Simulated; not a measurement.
# Si₂N (quartet): correlated methods under varied settings at a displaced geometry (v2)

What do other methods and options give for Si₂N (quartet) at this geometry, and how long do they take?

Program: an electronic-structure code, Gaussian basis. Level of theory: the settings change from run to run. These are calculated values, not measurements.

40 further runs of the same task are left out: 6 for a known fault of the program, 15 that didn't finish, 19 set aside as unsound or not needed.

## Step 1: What is computed

The geometry is a PBE0/def2-TZVP stationary point (not a proven minimum) with its atoms shifted at random (size 0.100 Å).

3 atoms, charge 0, spin multiplicity 4.

Atoms are counted from 1 here; the program's logs count them from 0.

Bond lengths: Si1–N2 1.658 Å, N2–Si3 1.608 Å. Angles: Si1–N2–Si3 171.4°.

## Step 2: BCCD(T)/def2-SVP

in.yaml

```yaml
crystal:
  periodic: [false, false, false]
  atoms:
    - {symbol: Si, position_ang: [0.084376, 0.005225, 1.634798]}
    - {symbol: N, position_ang: [-0.080498, 0.013599, -0.014709]}
    - {symbol: Si, position_ang: [-0.003878, -0.018825, -1.620089]}
basis:
  gaussian: {orbitals: def2-SVP}
magnetization: {spin_polarized: false, initial_magnetization: 3}
hamiltonian: {xc: {name: PBE0}, pseudopotentials: {relativity: none}}
correlation: {method: bccd_t, electrons: outside_noble_gas}
scf: {omitted_lower_state_checks: [cluster_reference]}
output: {forces: true}
```

On the command line:

```
$ dft run in.yaml --threads 1 --pin off --events-out ev --progress --plain --max-ram 2393MiB
```

The program printed, shortened:

```text
Functional definition: PBE0
  name "PBE0"
  cite "Adamo & Barone, J. Chem. Phys. 110, 6158 (1999) doi:10.1063/1.478522"
  cite "Perdew, Burke & Ernzerhof, Phys. Rev. Lett. 77, 3865 (1996) doi:10.1103/PhysRevLett.77.3865"
  parent pbe
[...]
472 factors; integrals over basis functions are off by at most 6.5e-4 eV
[...]
mean field -17225.87405365 eV, -633.0391953550 hartree, gradient 1.9e-6 eV, S^2 3.750000; 5 other end points of the search recorded, 0 dependent functions left out
11 core orbitals not correlated: weight in the atoms' cores, before any rotation towards them, 1.000 or more for the frozen orbitals, at most 0.000 for the correlated occupied ones
reference -17195.42393051 eV, -631.9201739692 hartree; 8, 5 occupied and 31, 34 virtual orbitals, 472 factors
second order -8.79836612 eV of doubles, -0.46066333 eV of singles
cycle   1  -8.45344544 eV  change    8.1e-1 eV  update   1.6e-1
[...]
cycle  22  -9.04079451 eV  change   -3.9e-7 eV  update   4.6e-7
perturbative correction -0.51472365 eV, -0.0189157452 hartree
[...]
Total energy: -17204.97944867 eV, -632.2713327845 hartree
Atom 0 at     0.084376     0.005225     1.634798 Å, force    -0.000406     0.017296     1.432035 eV/Å
Atom 1 at    -0.080498     0.013599    -0.014709 Å, force     0.120475    -0.030933    -0.857526 eV/Å
Atom 2 at    -0.003878    -0.018825    -1.620089 Å, force    -0.120069     0.013638    -0.574509 eV/Å
Dipole moment:     0.061309    -0.010106     0.032148 e Å
Checks for a lower state left out: cluster_reference
```

Run time: 8.5 s. Hardware: 1 thread of Intel Xeon 6975P-C, shared host.

From the report: correlation -9.5555 eV; largest double amplitude 0.08.

## Step 3: BCCD on UHF/def2-SVP

in.yaml

```yaml
crystal:
  periodic: [false, false, false]
  atoms:
    - {symbol: Si, position_ang: [0.084376, 0.005225, 1.634798]}
    - {symbol: N, position_ang: [-0.080498, 0.013599, -0.014709]}
    - {symbol: Si, position_ang: [-0.003878, -0.018825, -1.620089]}
basis:
  gaussian: {orbitals: def2-SVP}
magnetization: {spin_polarized: true, initial_magnetization: 3}
correlation: {method: bccd, electrons: valence}
```

Launched as before.

The program printed, shortened:

```text
Functional definition: HF
  name "HF"
  cite "Fock, Z. Phys. 61, 126 (1930) doi:10.1007/BF01340294"
  parent pbe
[...]
472 factors; integrals over basis functions are off by at most 6.5e-4 eV
[...]
mean field -17196.50025570 eV, -631.9597281906 hartree, gradient 1.4e-6 eV, S^2 3.877928; 37 other end points of the search recorded, 0 dependent functions left out
determinant -17196.50025570 eV, -631.9597281906 hartree, with singles and doubles -17204.58065942 eV, -632.2566775501 hartree
determinant -17196.28454660 eV, -631.9518010274 hartree, with singles and doubles -17204.42189563 eV, -632.2508430885 hartree
determinant -17195.44037193 eV, -631.9207781802 hartree, with singles and doubles -17203.02087759 eV, -632.1993566252 hartree
determinant -17195.38452915 eV, -631.9187259962 hartree, with singles and doubles -17203.05212599 eV, -632.2005049827 hartree
[...]
determinant -17196.50025570 eV, -631.9597281906 hartree, with singles and doubles -17204.59450034 eV, -632.2571861946 hartree
determinant -17196.28454660 eV, -631.9518010274 hartree, with singles and doubles -17204.44239271 eV, -632.2515963423 hartree
determinant -17195.15275017 eV, -631.9102082758 hartree, with singles and doubles -17204.40632887 eV, -632.2502710207 hartree
11 core orbitals not correlated: weight in the atoms' cores, before any rotation towards them, 1.000 or more for the frozen orbitals, at most 0.000 for the correlated occupied ones
reference -17196.50025570 eV, -631.9597281906 hartree; 8, 5 occupied and 31, 34 virtual orbitals, 472 factors
second order -7.46526741 eV of doubles, -0.00000000 eV of singles
cycle   1  -8.02627230 eV  change    6.8e-2 eV  update   2.8e-2
[...]
cycle  15  -8.04427685 eV  change   -7.4e-6 eV  update   9.4e-6
WARN: the results are in doubt because among natural orbitals full CI differs from the method by -0.146 eV
Total energy: -17204.54453255 eV, -632.2553499122 hartree
In doubt: among natural orbitals full CI differs from the method by -0.146 eV
```

It took 22 s on 1 thread of Intel Xeon 6975P-C, shared host.

From the report: ⟨S²⟩ of the determinant 3.878 (pure quartet: 3.75); correlation -8.0443 eV; largest double amplitude 0.08. Mind the lines of doubt at the end of the log.

## Step 4: MP2 on UHF/cc-pVDZ

in.yaml: that of step 3 with these lines changed.

```diff
@@ -7,4 +7,4 @@
 basis:
-  gaussian: {orbitals: def2-SVP}
+  gaussian: {orbitals: cc-pVDZ, fitting: {mean_field: def2-universal-jkfit}, point_charges: [{charge: -0.50, position_ang: [3.983, -0.539, -0.613]}]}
 magnetization: {spin_polarized: true, initial_magnetization: 3}
-correlation: {method: bccd, electrons: valence}
+correlation: {method: mp2, electrons: outside_noble_gas}
```

Launched as before.

The program printed, shortened:

```text
Functional definition: HF
  name "HF"
  cite "Fock, Z. Phys. 61, 126 (1930) doi:10.1007/BF01340294"
  parent pbe
[...]
333 factors; integrals over basis functions are off by at most 1.8e-2 eV
[...]
mean field -17202.74202663 eV, -632.1891090413 hartree, gradient 1.6e-6 eV, S^2 3.877459; 10 other end points of the search recorded, 0 dependent functions left out
11 core orbitals not correlated: weight in the atoms' cores, before any rotation towards them, 1.000 or more for the frozen orbitals, at most 0.000 for the correlated occupied ones
reference -17202.74202663 eV, -632.1891090413 hartree; 8, 5 occupied and 31, 34 virtual orbitals, 333 factors
second order -7.57763557 eV of doubles, -0.00000000 eV of singles
Total energy: -17210.31966220 eV, -632.4675820122 hartree
```

It took 2.2 s on 1 thread of Intel Xeon 6975P-C, shared host.

From the report: ⟨S²⟩ of the determinant 3.877 (pure quartet: 3.75).

## Step 5: CCSD(T) on UHF/def2-SVP

in.yaml

```yaml
crystal:
  periodic: [false, false, false]
  atoms:
    - {symbol: Si, position_ang: [0.084376, 0.005225, 1.634798]}
    - {symbol: N, position_ang: [-0.080498, 0.013599, -0.014709]}
    - {symbol: Si, position_ang: [-0.003878, -0.018825, -1.620089]}
basis:
  gaussian: {orbitals: def2-SVP}
magnetization: {spin_polarized: true, initial_magnetization: 3}
correlation: {method: ccsd_t, electrons: all}
```

The command is unchanged.

The program printed, shortened:

```text
Functional definition: HF
  name "HF"
  cite "Fock, Z. Phys. 61, 126 (1930) doi:10.1007/BF01340294"
  parent pbe
[...]
472 factors; integrals over basis functions are off by at most 6.5e-4 eV
[...]
mean field -17196.50025570 eV, -631.9597281906 hartree, gradient 1.4e-6 eV, S^2 3.877928; 37 other end points of the search recorded, 0 dependent functions left out
determinant -17196.50025570 eV, -631.9597281906 hartree, with singles and doubles -17205.07716489 eV, -632.2749237894 hartree
determinant -17196.28454660 eV, -631.9518010274 hartree, with singles and doubles -17204.91832846 eV, -632.2690866585 hartree
determinant -17195.44037193 eV, -631.9207781802 hartree, with singles and doubles -17203.52465016 eV, -632.2178699255 hartree
determinant -17195.38452915 eV, -631.9187259962 hartree, with singles and doubles -17203.55529374 eV, -632.2189960563 hartree
[...]
determinant -17193.20141192 eV, -631.8384979177 hartree, with singles and doubles -17202.07935462 eV, -632.1647562941 hartree
determinant -17193.15576976 eV, -631.8368205990 hartree, with singles and doubles -17202.04770936 eV, -632.1635933522 hartree
determinant -17196.50025570 eV, -631.9597281906 hartree, with singles and doubles -17205.09106083 eV, -632.2754344560 hartree
determinant -17196.28454660 eV, -631.9518010274 hartree, with singles and doubles -17204.93891895 eV, -632.2698433449 hartree
determinant -17195.15275017 eV, -631.9102082758 hartree, with singles and doubles -17204.90118772 eV, -632.2684567478 hartree
reference -17196.50025570 eV, -631.9597281906 hartree; 19, 16 occupied and 31, 34 virtual orbitals, 472 factors
second order -7.98929633 eV of doubles, -0.00000000 eV of singles
cycle   1  -8.59080502 eV  change    1.0e-7 eV  update   2.6e-6
perturbative correction -0.45594608 eV, -0.0167557092 hartree
Total energy: -17205.54700680 eV, -632.2921901614 hartree
```

Run time: 66 s. Hardware: 1 thread of Intel Xeon 6975P-C, shared host; peak memory 0.35 GiB.

From the report: ⟨S²⟩ of the determinant 3.878 (pure quartet: 3.75); correlation -9.0468 eV; T1 0.028; largest double amplitude 0.07.

## Step 6: CASSCF(5,5)/cc-pVDZ

in.yaml

```yaml
crystal:
  periodic: [false, false, false]
  atoms:
    - {symbol: Si, position_ang: [0.084376, 0.005225, 1.634798]}
    - {symbol: N, position_ang: [-0.080498, 0.013599, -0.014709]}
    - {symbol: Si, position_ang: [-0.003878, -0.018825, -1.620089]}
basis:
  gaussian: {orbitals: cc-pVDZ}
magnetization: {spin_polarized: false, initial_magnetization: 3}
correlation: {active_space: {window: {electrons: 5, orbitals: 5}}}
accuracy: high
```

Launched as before.

The program printed, shortened:

```text
Functional definition: HF
  name "HF"
  cite "Fock, Z. Phys. 61, 126 (1930) doi:10.1007/BF01340294"
  parent pbe
[...]
1009 factors; integrals over basis functions are off by at most 3.2e-9 eV
[...]
mean field -17202.56826809 eV, -632.1827235326 hartree, gradient 2.9e-8 eV, S^2 3.750000; 15 other end points of the search recorded, 0 dependent functions left out
reference -17202.56826809 eV, -632.1827235326 hartree; 19, 16 occupied and 31, 34 virtual orbitals, 1009 factors
state -17203.12351183 eV, -632.2031283640 hartree
Total energy: -17203.12351183 eV, -632.2031283640 hartree
```

Wall time 16 s (1 thread of Intel Xeon 6975P-C, shared host).

From the report: 25 determinants; active occupations 1.94, 1.00, 1.00, 1.00, 0.06.

## Step 7: CCSD(T) on UHF/6-31G*

in.yaml

```yaml
crystal:
  periodic: [false, false, false]
  atoms:
    - {symbol: Si, position_ang: [0.084376, 0.005225, 1.634798]}
    - {symbol: N, position_ang: [-0.080498, 0.013599, -0.014709]}
    - {symbol: Si, position_ang: [-0.003878, -0.018825, -1.620089]}
basis:
  gaussian: {orbitals: "6-31G*"}
magnetization: {spin_polarized: true, initial_magnetization: 3}
correlation: {method: ccsd_t, electrons: outside_noble_gas, diis_vectors: 2}
accuracy: high
```

The command is unchanged.

The program printed, shortened:

```text
Functional definition: HF
  name "HF"
  cite "Fock, Z. Phys. 61, 126 (1930) doi:10.1007/BF01340294"
  parent pbe
[...]
952 factors; integrals over basis functions are off by at most 3.8e-9 eV
[...]
mean field -17201.91839537 eV, -632.1588411508 hartree, gradient 3.2e-8 eV, S^2 3.887681; 44 other end points of the search recorded, 0 dependent functions left out
determinant -17201.91839537 eV, -632.1588411508 hartree, with singles and doubles -17209.96178830 eV, -632.4544303889 hartree
determinant -17201.71028388 eV, -632.1511931947 hartree, with singles and doubles -17209.80688459 eV, -632.4487377826 hartree
determinant -17200.94033316 eV, -632.1228980276 hartree, with singles and doubles -17208.43864216 eV, -632.3984558006 hartree
determinant -17200.94026978 eV, -632.1228956982 hartree, with singles and doubles -17208.43854784 eV, -632.3984523347 hartree
[...]
determinant -17200.65862182 eV, -632.1125453266 hartree, with singles and doubles -17209.81886157 eV, -632.4491779285 hartree
determinant -17200.50754556 eV, -632.1069933765 hartree, with singles and doubles -17209.91779201 eV, -632.4528135551 hartree
determinant -17200.36084045 eV, -632.1016020632 hartree, with singles and doubles -17209.79679691 eV, -632.4483670670 hartree
11 core orbitals not correlated: weight in the atoms' cores, before any rotation towards them, 1.000 or more for the frozen orbitals, at most 0.000 for the correlated occupied ones
reference -17201.91839537 eV, -632.1588411508 hartree; 8, 5 occupied and 34, 37 virtual orbitals, 952 factors
second order -7.45193019 eV of doubles, -0.00000000 eV of singles
cycle   1  -8.05961677 eV  change    7.3e-7 eV  update   3.0e-6
[...]
cycle  23  -8.05961248 eV  change    1.3e-9 eV  update   1.2e-9
perturbative correction -0.43563793 eV, -0.0160093987 hartree
Total energy: -17210.41364579 eV, -632.4710358453 hartree
```

It took 61 s on 1 thread of Intel Xeon 6975P-C, shared host.

From the report: ⟨S²⟩ of the determinant 3.888 (pure quartet: 3.75); correlation -8.4953 eV; T1 0.048; largest double amplitude 0.08.

## Step 8: CCSDT on ROHF/STO-3G

in.yaml

```yaml
crystal:
  periodic: [false, false, false]
  atoms:
    - {symbol: Si, position_ang: [0.084376, 0.005225, 1.634798]}
    - {symbol: N, position_ang: [-0.080498, 0.013599, -0.014709]}
    - {symbol: Si, position_ang: [-0.003878, -0.018825, -1.620089]}
basis:
  gaussian: {orbitals: STO-3G}
magnetization: {spin_polarized: false, initial_magnetization: 3}
correlation: {method: ccsdt, electrons: outside_noble_gas}
scf: {lower_state_search: off}
```

The command is unchanged.

The program printed, shortened:

```text
Functional definition: HF
  name "HF"
  cite "Fock, Z. Phys. 61, 126 (1930) doi:10.1007/BF01340294"
  parent pbe
[...]
399 factors; integrals over basis functions are off by at most 2.9e-8 eV
[...]
mean field -16999.92007212 eV, -624.7355396906 hartree, gradient 2.8e-6 eV, S^2 3.750000; 0 other end points of the search recorded, 0 dependent functions left out
11 core orbitals not correlated: weight in the atoms' cores, before any rotation towards them, 1.000 or more for the frozen orbitals, at most 0.000 for the correlated occupied ones
reference -16999.92007212 eV, -624.7355396906 hartree; 8, 5 occupied and 4, 7 virtual orbitals, 399 factors
second order -4.25009203 eV of doubles, -0.03603021 eV of singles
cycle   1  -3.70984259 eV  change    5.8e-1 eV  update   2.1e-1
[...]
cycle  31  -4.93592539 eV  change    6.7e-7 eV  update   3.7e-7
Total energy: -17004.85599750 eV, -624.9169316029 hartree
Checks for a lower state left out: stability, starts, cluster_reference, orbital_swaps, neighbouring_geometries, increment
```

Wall time 0.66 s (1 thread of Intel Xeon 6975P-C, shared host).

From the report: correlation -4.9359 eV; T1 0.081; largest double amplitude 0.21.

## Step 9: CASSCF(3,4)/6-31G

in.yaml: that of step 8 with these lines changed.

```diff
@@ -7,5 +7,6 @@
 basis:
-  gaussian: {orbitals: STO-3G}
+  gaussian: {orbitals: 6-31G}
 magnetization: {spin_polarized: false, initial_magnetization: 3}
-correlation: {method: ccsdt, electrons: outside_noble_gas}
-scf: {lower_state_search: off}
+hamiltonian: {pseudopotentials: {relativity: scalar}}
+correlation: {active_space: {window: {electrons: 3, orbitals: 4}}}
+accuracy: high
```

Launched as before.

The program printed, shortened:

```text
Functional definition: HF
  name "HF"
  cite "Fock, Z. Phys. 61, 126 (1930) doi:10.1007/BF01340294"
  parent pbe
[...]
752 factors; integrals over basis functions are off by at most 3.4e-9 eV
[...]
mean field -17230.27367734 eV, -633.2008785432 hartree, gradient 1.4e-8 eV, S^2 3.750000; 17 other end points of the search recorded, 0 dependent functions left out
reference -17230.27367734 eV, -633.2008785432 hartree; 19, 16 occupied and 16, 19 virtual orbitals, 752 factors
state -17230.27367734 eV, -633.2008785432 hartree
Total energy: -17230.27367734 eV, -633.2008785432 hartree
Relativity: scalar
```

Run time: 22 s. Hardware: 1 thread of Intel Xeon 6975P-C, shared host.

From the report: 4 determinants; active occupations 1.00, 1.00, 1.00, 0.00. With so small a space the active step adds no correlation: the energy is the mean field's.

## Step 10: NEVPT2(3,9)/6-31G

in.yaml

```yaml
crystal:
  periodic: [false, false, false]
  atoms:
    - {symbol: Si, position_ang: [0.084376, 0.005225, 1.634798]}
    - {symbol: N, position_ang: [-0.080498, 0.013599, -0.014709]}
    - {symbol: Si, position_ang: [-0.003878, -0.018825, -1.620089]}
basis:
  gaussian: {orbitals: 6-31G, point_charges: [{charge: -1.00, position_ang: [4.179, 0.763, 0.810]}]}
magnetization: {spin_polarized: false, initial_magnetization: 3}
hamiltonian: {pseudopotentials: {relativity: none}}
correlation: {method: sc_nevpt2, electrons: valence, active_space: {window: {electrons: 3, orbitals: 9}, states: [{multiplicity: 4, weights: [1, 0.5, 0.5, 0.5]}], root: 0}}
```

Launched as before.

The program printed, shortened:

```text
Functional definition: HF
  name "HF"
  cite "Fock, Z. Phys. 61, 126 (1930) doi:10.1007/BF01340294"
  parent pbe
[...]
725 factors; integrals over basis functions are off by at most 6.0e-8 eV
[...]
mean field -17199.90413269 eV, -632.0848183626 hartree, gradient 2.4e-6 eV, S^2 3.750000; 16 other end points of the search recorded, 0 dependent functions left out
reference -17199.90413269 eV, -632.0848183626 hartree; 19, 16 occupied and 16, 19 virtual orbitals, 725 factors
state -17199.35097964 eV, -632.0644903628 hartree
state -17198.81330344 eV, -632.0447311270 hartree
state -17198.69531475 eV, -632.0403951228 hartree
state -17198.55101809 eV, -632.0350923183 hartree
state -17199.35097964 eV, -632.0644903628 hartree; corrected -17202.98596677 eV, -632.1980736759 hartree
state -17198.81330344 eV, -632.0447311270 hartree; corrected -17202.26442466 eV, -632.1715574928 hartree
[...]
state -17197.46547820 eV, -631.9951994633 hartree
state -17199.40767987 eV, -632.0665740579 hartree; corrected -17204.76053349 eV, -632.2632878001 hartree
state -17197.82487579 eV, -632.0084070810 hartree; corrected -17202.69313003 eV, -632.1873121246 hartree
state -17197.67348085 eV, -632.0028434194 hartree; corrected -17202.53901668 eV, -632.1816485634 hartree
state -17197.46547820 eV, -631.9951994633 hartree; corrected -17202.33834211 eV, -632.1742739088 hartree
state -17199.54223837 eV, -632.0715189918 hartree; corrected -17204.91285719 eV, -632.2688855928 hartree
state -17197.85588368 eV, -632.0095465999 hartree; corrected -17202.70239251 eV, -632.1876525142 hartree
state -17197.72027128 eV, -632.0045629361 hartree; corrected -17202.56089284 eV, -632.1824524971 hartree
state -17197.52665927 eV, -631.9974478259 hartree; corrected -17202.37486295 eV, -632.1756160249 hartree
WARN: the results are in doubt because another end's mean lies 0.515 eV lower, and its corrected mean 1.032 eV higher
Total energy: -17204.91285719 eV, -632.2688855928 hartree
In doubt: another end's mean lies 0.515 eV lower, and its corrected mean 1.032 eV higher
```

It took 10 s on 1 thread of Intel Xeon 6975P-C, shared host.

From the report: 84 determinants; active occupations (of the averaged states) 1.00, 0.69, 0.68, 0.31, 0.31, 0.00, 0.00, 0.00, 0.00. Mind the lines of doubt at the end of the log.

## Step 11: The runs in one table

 † marks a result that the program doubts.

```
                                                                 level         correlated  functions  energy (eV)    time
                                   BCCD(T)/def2-SVP (on PBE0 orbitals)  outside noble gas         50  -17204.9794   8.5 s
                                                BCCD on UHF/def2-SVP †            valence         50  -17204.5445    22 s
                            MP2 on UHF/cc-pVDZ (beside a point charge)  outside noble gas         50  -17210.3197   2.2 s
                                               CCSD(T) on UHF/def2-SVP                all         50  -17205.5470    66 s
                                                   CASSCF(5,5)/cc-pVDZ                            50  -17203.1235    16 s
                                                 CCSD(T) on UHF/6-31G*  outside noble gas         53  -17210.4136    61 s
                                                  CCSDT on ROHF/STO-3G  outside noble gas         23  -17004.8560  0.66 s
                                    CASSCF(3,4)/6-31G (relativity set)                            35  -17230.2737    22 s
NEVPT2(3,9)/6-31G (lowest root of an average, beside a point charge) †            valence         35  -17204.9129    10 s
```

## Step 12: Outcome

| quantity | value |
| --- | --- |
| runs | 9 |
| quickest | CCSDT on ROHF/STO-3G, 0.66 s |
| slowest | CCSD(T) on UHF/def2-SVP, 66 s |

**Reading.** Total energies in different bases, with other cores or another treatment of relativity can't be set against each other. CCSD(T) on UHF/def2-SVP took 99 times as long as CCSDT on ROHF/STO-3G; the jobs differ in more than the method.
